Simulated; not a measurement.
# High-frequency dielectric constant of 2H MoS₂: levels of theory against measurement

Reference value: 12.2 (measured, temperature not stated, not corrected to a static lattice, mean of the two values across and the one along c; as tabulated in Pike et al. (2018), arXiv:1804.02196).

Q: Put these levels in order of the high-frequency dielectric constant that they give for 2H MoS₂, smallest first: LDA, PBEsol, r²SCAN.

A: r²SCAN (11.0), PBEsol (11.9), LDA (12.7)

Unless a cell is named, each level is at its own relaxed cell (LDA 16.99, PBEsol 17.92, r²SCAN 19.02 Å³/atom).

Differences against the reference: LDA +4.1 %, PBEsol -2.5 %, r²SCAN -9.8 %.

The measured value isn't corrected to a static lattice, so vibrations enter the comparison. For crystals that are not cubic the mean over three axes is given.  A ± on a computed value is a rough bar: the spread of its extrapolation, a floor set from checks against published values, or a statistical error. LDA, r²SCAN, PBEsol: the cell comes from a level without a dispersion term, which matters for the spacing of layers, chains or molecules. Each level is taken at its own relaxed cell. Cutoffs differ between the levels. The program's density-functional and Hartree–Fock values are scalar-relativistic unless marked +SOC, with PAW data made under PBE.

Differences are worked out from the printed values.
